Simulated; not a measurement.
## Data sheet: TlCl (DFT)

TlCl:
```
CELL_PARAMETERS angstrom
      3.93134     0.00000     0.00000
      0.00000     3.93134     0.00000
      0.00000     0.00000     3.93134
ATOMIC_POSITIONS crystal
  Tl 0.00000 0.00000 0.00000
  Cl 0.50000 0.50000 0.50000
```

Space group Pm-3m (No. 221), CsCl type; conventional cell a = 3.931 Å, b = 3.931 Å, c = 3.931 Å, α = 90.00°, β = 90.00°, γ = 90.00°.

Method: plane-wave PAW r²SCAN+D4. Geometry: relaxed at this level of theory. Other levels are named where they apply.

### Cell and energy

```yaml
volume_per_atom: 30.38 Å³
density: 6.55 g/cm³
Formation energy from the elements (no fitted shifts): -1147 meV/atom
```

### Electronic structure

```yaml
band_gap: 2.67 eV (direct)
valence_band_maximum: at X
conduction_band_minimum: at X (3 equivalent valleys)
electron_effective_mass: 0.20, 0.33, 0.33 mₑ (principal values)
Electron effective mass with spin–orbit coupling: 0.36 mₑ (isotropic)
hole_effective_mass: 0.36, 0.66, 0.66 mₑ (principal values)
Hole effective mass with spin–orbit coupling: 0.35, 0.65, 0.65 mₑ (principal values)
HSE06 gap on the r²SCAN+D4 cell: 3.05 eV
Gap with spin–orbit coupling: 2.22 eV
```

### Dielectric response

```yaml
Electronic dielectric constant ε∞ (DFPT): 4.60
Born charges (a third of the trace): Tl +1.95, Cl -1.95 e
```

### Phonons

```yaml
zone_centre_stability: unstable, softest mode 19i cm⁻¹
dynamical_stability_on_the_path: unstable, down to 19i cm⁻¹
```

### Charges

```yaml
bader_charges: Tl +0.75, Cl -0.75 e
```

Measured values beside these (the calculation is for a static lattice, so differences also hold thermal and zero-point effects unless the basis says static lattice):

| quantity | measured | r²SCAN+D4 | basis and source |
|---|---|---|---|
| ε∞ | 4.76 | 4.60 | room temperature; 300 K; as given in arXiv:1907.03971 |
| ΔH_f (eV/atom) | -1.06 | -1.15 | room temperature; 298 K; as given in Amanda Wang, Ryan Kingsbury, Matthew McDermott et al., Scientific Reports (2021), doi:10.1038/s41598-021-94550-5 |

The cell was relaxed with r²SCAN+D4 under the symmetry of its start. The references are the lowest solids computed at this level, not always the standard phases (solids in place of the gases). Scalar-relativistic: spin–orbit coupling is off unless named, which matters more the heavier the elements.

Potentials: the later of the program's two PAW sets.
